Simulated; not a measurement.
According to plane-wave PAW PBE+D3(BJ), Tc in the hcp (Mg type) structure (P6_3/mmc) relaxes to a = 2.730 Å, c = 4.368 Å. Tc has 12 nearest neighbours from 2.69 Å (anticuboctahedral).

Electronic character: metallic (no gap).

The bulk modulus is 3170 kbar. The relaxed-ion elastic constants in GPa are C11 = 513, C12 = 237, C13 = 197, C33 = 569, C44 = 144. The elastic constants imply a Debye temperature near 494 K.

Measured, for comparison: B₀ (GPa) 303 [static lattice; 0 K; as given in Vázquez-Parga, Fernández-Martínez, Viñes, J. Chem. Theory Comput. (2023), doi:10.1021/acs.jctc.3c00612] against 317. The calculation is for a static lattice.

The cell was relaxed with PBE+D3(BJ) under the symmetry of its start. No spin polarisation was allowed. The pairwise dispersion correction was not fitted to metals. As this level gives no gap, shear constants depend on the k-mesh and smearing (Fermi–Dirac, 0.1 eV here). Axis ratios of metals converge slowly with the k-mesh, so a and c are less sure than the volume. Scalar-relativistic: spin–orbit coupling is off unless named, which matters more the heavier the elements.

Potentials: the later of the program's two PAW sets.
